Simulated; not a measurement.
With plane-wave PAW PBEsol, Ta in the bcc (W type) structure (Im-3m) relaxes to a = 3.281 Å.

Electronic character: metallic (no gap). Gap from PBEsol with spin–orbit coupling: none (metallic).

The bulk modulus is 210 GPa. The relaxed-ion elastic constants in GPa are C11 = 286, C12 = 168, C44 = 74.7. The elastic constants imply a Debye temperature near 257 K.

Measured, for comparison: a (Å) 3.299 [static lattice; 0 K; as given in Daniel Mejia-Rodriguez, S. B. Trickey, Physical review. B. (2018), arXiv:1807.09216] against 3.281; B₀ (GPa) 198 [static lattice; 0 K; as given in H. Levämäki, M. P. J. Punkkinen, K. Kokko et al., Physical Review B (2014), arXiv:1402.3671] against 210; C11 (GPa) 266 [0 K or low temperature; 0 K; as given in Rui Wang, Xiaoxiao Ma, Linfeng Zhang et al., Physical Review Materials (2022), arXiv:2209.12322] against 286. The calculation is for a static lattice.

Symmetry was held in the PBEsol relaxation. No spin polarisation was allowed. As this level gives no gap, shear constants depend on the k-mesh and smearing (Fermi–Dirac, 0.1 eV here). Scalar-relativistic: spin–orbit coupling is off unless named, which matters more the heavier the elements.

Potentials: the earlier of the program's two PAW sets. The files were generated under PBE; for other functionals the program regenerates the frozen cores, and for LDA and PBEsol the local potential too.
